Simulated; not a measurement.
Cubic perovskite BaTiO3 (cubic high-temperature phase), treated with PBE+SOC (PAW).

Numerical settings: plane-wave cutoff 520 eV, 8×8×8 k mesh, Fermi–Dirac smearing 0.01 eV, PAW data made under PBE.

Computed points:

```json
[
 {"V (Å³/atom)": "12.207", "E − E_lowest (meV/atom)": "26.60", "P (GPa)": "11.58"},
 {"V (Å³/atom)": "12.467", "E − E_lowest (meV/atom)": "11.38", "P (GPa)": "7.29"},
 {"V (Å³/atom)": "12.727", "E − E_lowest (meV/atom)": "2.74", "P (GPa)": "3.44"},
 {"V (Å³/atom)": "12.986", "E − E_lowest (meV/atom)": "0.00", "P (GPa)": "0.00"},
 {"V (Å³/atom)": "13.246", "E − E_lowest (meV/atom)": "2.55", "P (GPa)": "-3.08"},
 {"V (Å³/atom)": "13.506", "E − E_lowest (meV/atom)": "9.83", "P (GPa)": "-5.84"},
 {"V (Å³/atom)": "13.766", "E − E_lowest (meV/atom)": "21.34", "P (GPa)": "-8.32"}
]
```

What bulk modulus B0 and pressure derivative B′ does a third-order Birch–Murnaghan fit give?

V0 = 12.986 Å³/atom, B0 = 163 GPa, B′ = 4.5 (fit to the energies at full precision).

Measured, for comparison: bulk modulus 162 GPa (temperature not stated, no zero-point or thermal correction, sources range from 162 to 173; as tabulated in Matsushita et al. (2011), arXiv:1104.2769). Computed less measured: bulk modulus +0.6 % (inside the range of the sources held). A static lattice is as a rule a little smaller and stiffer than an uncorrected measurement, which can account for part of this in the bulk modulus.

Note: the relaxation could not lower the start's symmetry, so the cell can be a saddle point above a distorted one.

The result took about 6 core-minutes (a rough figure).

The program is an electronic-structure code.
